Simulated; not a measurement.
# N2 (nitrogen): a chain of runs

Aim: a series of 8 runs (PBE-QIDH/pcseg-1, UPBE-QIDH/pcseg-1) of N2. 

The calculation is run with an electronic-structure code.

1 further run of the same task is left out (set aside as unsound or not needed).

**What was measured.**

From NIST CCCBDB, for the gas: vertical ionisation energy 15.58 eV.

The results are compared with them further down.

### Step 1. The structure to begin with

N2 has 2 atoms, charge 0, and is taken as a singlet. SMILES: `N#N`. Geometry: relaxed at PBE0-D4/def2-TZVP.

Bond lengths: N1–N2 1.090 Å.

### Step 2. The energy at PBE-QIDH/pcseg-1 (run 1)

File run.yaml:

```yaml
crystal:
  periodic: [false, false, false]
  atoms:
    - {symbol: N, position_ang: [0.465500, -0.150300, 0.239800]}
    - {symbol: N, position_ang: [-0.465500, 0.150300, -0.239800]}
basis:
  gaussian: {orbitals: pcseg-1.json}
hamiltonian: {xc: {name: PBE-QIDH}}
output: {orbitals: {seedname: orbitals}}
```

The basis set pcseg-1 is read from a file made from the Basis Set Exchange's data (not shown).

Run with:

```sh
$ dft run run.yaml --threads 1 --pin off --max-ram 2610MiB --events-out events.jsonl --progress --plain --runs-dir runs
```

Standard output:

```text
Warning: RAYON_NUM_THREADS=1 ignored (pool sized by the plan → 1); use --threads N
Functional definition: PBE-QIDH
  name "PBE-QIDH"
  parameter a = 3^(-1/3)
  parameter c = 1/3
  exchange = (1 - a)*pbe_x + a*exact_x
  correlation = (1 - c)*pbe_c + c*(mp2_os + mp2_ss)
274 factors; integrals over basis functions are off by at most 7.1e-4 eV
mean field evaluation 1: about -2971.8078 eV, gradient 9.3e0 eV
mean field evaluation 2: about -2971.8087 eV, gradient 9.3e0 eV
mean field evaluation 4: about -2972.0268 eV, gradient 5.8e-1 eV
mean field evaluation 8: about -2972.0277 eV, gradient 8.2e-4 eV
mean field -2972.02768132 eV, -109.2200027759 hartree, gradient 5.6e-7 eV, S^2 0.000000; 0 other end points of the search recorded, 0 dependent functions left out
2 core orbitals not correlated: weight in the atoms' cores, before any rotation towards them, 1.000 or more for the frozen orbitals, at most 0.000 for the correlated occupied ones
reference -2972.02768574 eV, -109.2200029384 hartree; 5, 5 occupied and 21, 21 virtual orbitals, 274 factors
second order -9.64920035 eV of doubles, -0.00000000 eV of singles
Total energy: -2975.24408586 eV, -109.3382034625 hartree
```

It took 0.32 s on 1 thread of Arm Neoverse V2, shared host.

### Step 3. A single-point energy at UPBE-QIDH/pcseg-1 (fill excite 0 0, maximum overlap yes) (run 2)

File in.yaml:

```yaml
crystal:
  periodic: [false, false, false]
  atoms:
    - symbol: "N"
      position_ang: [0.465500, -0.150300, 0.239800]
    - symbol: "N"
      position_ang: [-0.465500, 0.150300, -0.239800]
basis:
  gaussian:
    orbitals: pcseg-1.json
    initial_orbitals: start.molden
    maximum_overlap: true
total_charge: 0
magnetization:
  spin_polarized: true
  initial_magnetization: 0
hamiltonian:
  xc: {name: PBE-QIDH}
output: {orbitals: {seedname: orbitals}}
```

The basis set pcseg-1 is read from a file made from the Basis Set Exchange's data (not shown).

Run with:

```sh
$ dft run in.yaml --threads 1 --pin off --max-ram 2610MiB --events-out events.jsonl --progress --plain --runs-dir runs
```

Standard output:

```text
Warning: RAYON_NUM_THREADS=1 ignored (pool sized by the plan → 1); use --threads N
[... 6 set-up lines as earlier in the session ...]
these checks for a lower state are left out or cut short: stability, starts, cluster_reference, orbital_swaps, neighbouring_geometries, increment
274 factors; integrals over basis functions are off by at most 7.1e-4 eV
mean field evaluation 1: about -2962.7189 eV, gradient 9.1e0 eV
mean field evaluation 2: about -2963.2738 eV, gradient 2.9e0 eV
mean field evaluation 4: about -2963.3393 eV, gradient 2.0e-1 eV
mean field evaluation 8: about -2963.3401 eV, gradient 1.9e-1 eV
mean field -2963.33932522 eV, -108.9007115783 hartree, gradient 8.6e-6 eV, S^2 1.014936; 0 other end points of the search recorded, 0 dependent functions left out
2 core orbitals not correlated: weight in the atoms' cores, before any rotation towards them, 1.000 or more for the frozen orbitals, at most 0.000 for the correlated occupied ones
reference -2963.33932930 eV, -108.9007117282 hartree; 5, 5 occupied and 21, 21 virtual orbitals, 274 factors
second order -9.33392448 eV of doubles, -0.00000000 eV of singles
Total energy: -2966.45063746 eV, -109.0150501942 hartree
Checks for a lower state left out: stability, starts, cluster_reference, orbital_swaps, neighbouring_geometries, increment
```

It took 0.3 s on 1 thread of Arm Neoverse V2, shared host.

Runs 3 to 6 aren't shown in full; the table further down has their settings and results.

### Step 4. The doublet cation: the energy at UPBE-QIDH/pcseg-1 (fill hole 5, maximum overlap yes) (run 7)

File molecule.yaml:

```yaml
crystal:
  periodic: [false, false, false]
  atoms:
    - {symbol: N, position_ang: [0.465500, -0.150300, 0.239800]}
    - {symbol: N, position_ang: [-0.465500, 0.150300, -0.239800]}
basis:
  gaussian:
    orbitals: pcseg-1.json
    initial_orbitals: start.molden
    maximum_overlap: true
magnetization: {spin_polarized: true, initial_magnetization: 1}
total_charge: 1
hamiltonian: {xc: {name: PBE-QIDH}}
```

The basis set pcseg-1 is read from a file made from the Basis Set Exchange's data (not shown).

Run with:

```sh
$ dft run molecule.yaml --threads 1 --pin off --max-ram 2610MiB --events-out events.jsonl --progress --plain --runs-dir runs
```

Standard output:

```text
Warning: RAYON_NUM_THREADS=1 ignored (pool sized by the plan → 1); use --threads N
[... 6 set-up lines as earlier in the session ...]
these checks for a lower state are left out or cut short: stability, starts, cluster_reference, orbital_swaps, neighbouring_geometries, increment
274 factors; integrals over basis functions are off by at most 7.1e-4 eV
mean field evaluation 1: about -2954.2285 eV, gradient 1.7e1 eV
mean field evaluation 2: about -2955.5277 eV, gradient 3.9e0 eV
mean field evaluation 4: about -2955.5945 eV, gradient 4.6e-2 eV
mean field evaluation 8: about -2955.5955 eV, gradient 1.0e-4 eV
mean field -2955.59554922 eV, -108.6161330593 hartree, gradient 1.9e-6 eV, S^2 0.751753; 0 other end points of the search recorded, 0 dependent functions left out
2 core orbitals not correlated: weight in the atoms' cores, before any rotation towards them, 1.000 or more for the frozen orbitals, at most 0.000 for the correlated occupied ones
reference -2955.59555234 eV, -108.6161331738 hartree; 5, 4 occupied and 21, 22 virtual orbitals, 274 factors
second order -7.55228821 eV of doubles, -0.00000000 eV of singles
Total energy: -2958.11298174 eV, -108.7086469980 hartree
Checks for a lower state left out: stability, starts, cluster_reference, orbital_swaps, neighbouring_geometries, increment
```

Wall time 0.25 s (1 thread of Arm Neoverse V2, shared host).

### Step 5. The doublet cation: a single-point energy at UPBE-QIDH/pcseg-1 (run 8)

File run.yaml:

```yaml
crystal:
  periodic: [false, false, false]
  atoms:
    - {symbol: N, position_ang: [0.465500, -0.150300, 0.239800]}
    - {symbol: "N", position_ang: [-0.465500, 0.150300, -0.239800]}
basis:
  gaussian:
    orbitals: pcseg-1.json
total_charge: 1
magnetization:
  spin_polarized: true
  initial_magnetization: 1
hamiltonian:
  xc: {name: PBE-QIDH}
```

The basis set pcseg-1 is read from a file made from the Basis Set Exchange's data (not shown).

Run with:

```sh
$ dft run run.yaml --threads 1 --pin off --max-ram 2610MiB --events-out events.jsonl --progress --plain --runs-dir runs
```

Standard output:

```text
Warning: RAYON_NUM_THREADS=1 ignored (pool sized by the plan → 1); use --threads N
[... 6 set-up lines as earlier in the session ...]
274 factors; integrals over basis functions are off by at most 7.1e-4 eV
mean field evaluation 1: about -2955.2873 eV, gradient 1.2e1 eV
mean field evaluation 2: about -2955.2878 eV, gradient 1.2e1 eV
mean field evaluation 4: about -2955.9192 eV, gradient 6.8e-1 eV
mean field evaluation 8: about -2955.9224 eV, gradient 1.1e-3 eV
mean field evaluation 16: about -2955.9483 eV, gradient 7.8e-1 eV
mean field evaluation 32: about -2955.9412 eV, gradient 2.5e-5 eV
mean field -2955.97728508 eV, -108.6301615932 hartree, gradient 1.3e-6 eV, S^2 0.791850; 7 other end points of the search recorded, 0 dependent functions left out
2 core orbitals not correlated: weight in the atoms' cores, before any rotation towards them, 1.000 or more for the frozen orbitals, at most 0.000 for the correlated occupied ones
reference -2955.97728829 eV, -108.6301617113 hartree; 5, 4 occupied and 21, 22 virtual orbitals, 274 factors
second order -9.44773567 eV of doubles, -0.00000000 eV of singles
Total energy: -2959.12653352 eV, -108.7458943387 hartree
```

It took 1.6 s on 1 thread of Arm Neoverse V2, shared host.

### Step 6. Overview of the runs

```
run                                                     level         starting guess  maximum overlap       partner    energy (Eh)  wall time
  1                                          PBE-QIDH/pcseg-1                      –                –          base    -109.338203     0.32 s
  2  UPBE-QIDH/pcseg-1 (fill excite 0 0, maximum overlap yes)  ground-state orbitals              yes       excited    -109.015050      0.3 s
  3                                         UPBE-QIDH/pcseg-1                      –                –       triplet    -109.031971      1.2 s
  4  UPBE-QIDH/pcseg-1 (fill excite 0 1, maximum overlap yes)  ground-state orbitals              yes       excited    -109.015050     0.24 s
  5      UPBE-QIDH/pcseg-1 (fill hole 1, maximum overlap yes)  ground-state orbitals              yes     core hole  not converged     0.91 s
  6      UPBE-QIDH/pcseg-1 (fill hole 0, maximum overlap yes)  ground-state orbitals              yes     core hole  not converged     0.91 s
  7      UPBE-QIDH/pcseg-1 (fill hole 5, maximum overlap yes)  ground-state orbitals              yes  valence hole    -108.708647     0.25 s
  8                                         UPBE-QIDH/pcseg-1                      –                –        cation    -108.745894      1.6 s
```

### Step 7. What came out

| quantity | value |
| --- | --- |
| doublet cation, run 8: total energy | -108.74589 Eh |
| doublet cation, run 8: ⟨S²⟩ | 0.792 |
| vertical ionisation energy (to the doublet cation) | 16.118 eV |
| vertical energy of the triplet above the singlet | 8.333 eV |

Removing an electron at fixed nuclei costs 16.12 eV (1555 kJ/mol). −ε(HOMO) before ionisation, 15.43 eV, is 0.69 eV below this ionisation energy. The measured vertical value is 15.58 eV (NIST CCCBDB): this level is 0.54 eV (3 %) too high. At this shape the triplet lies 8.33 eV (804 kJ/mol) above the singlet. Spin contamination of the reference: run 4 ⟨S²⟩ = 1.01, run 2 ⟨S²⟩ = 1.01. Where it is this large, the reference is a mixture of spin states, and values that rest on it are in doubt. All runs together took 5.7 s, the longest 1.6 s. 2 of the 8 runs did not end normally.
